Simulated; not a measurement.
According to the unnamed program at the PBE level (PAW), LaSi2 in the tetragonal phase (I4_1/amd; Si on 8e, La on 4a) relaxes to a = 4.342 Å, c = 13.850 Å. Its formation energy from the elements is -0.67 eV/atom, with no fitted shifts.

Electronic character: metallic (no gap).

The bulk modulus is 76.9 GPa.

Measured, for comparison: ΔH_f (eV/atom) -0.59 [room temperature; 298 K; as given in Amanda Wang, Ryan Kingsbury, Matthew McDermott et al., Scientific Reports (2021), doi:10.1038/s41598-021-94550-5] against -0.67. The calculation is for a static lattice.

The workflow started from an entry of the Crystallography Open Database (COD). Its standing as an ambient phase is unchecked. The PBE relaxation kept the symmetry of its start; whether a distortion lowers the energy is not shown. The references are the lowest solids computed at this level, not always the standard phases. Scalar-relativistic: spin–orbit coupling is off unless named, which matters more the heavier the elements.

Potentials: the later of the program's two PAW sets.
